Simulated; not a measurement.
# Diamond-structure Ge

Calculation: HSE06 (PAW).

Settings: plane-wave cutoff 500 eV, 8×8×8 k mesh, Fermi–Dirac smearing 0.05 eV, scalar-relativistic PAW data made under PBE.

Cell: relaxed at this level.

```
Quantity                                  Result
-------------------  ---------------------------
volume per atom                    22.96 Å³/atom
lattice parameter a                      5.685 Å
band gap             0.70 eV (on the SCF k mesh)
```

Measured, for comparison: band gap 0.79 eV (measured zero-point renormalisation of 52 meV added back; as tabulated in Miglio et al. (2020), arXiv:2011.12765); equilibrium volume per atom 22.47 Å³/atom, lattice constant a 5.644 Å (static lattice: zero-point anharmonic expansion removed; as tabulated in Mejia-Rodriguez and Trickey (2018), arXiv:1807.09216). Computed less measured: equilibrium volume per atom +2.2 %, lattice constant a +0.7 %.

Spin–orbit coupling is not included.

The program is a first-principles code.
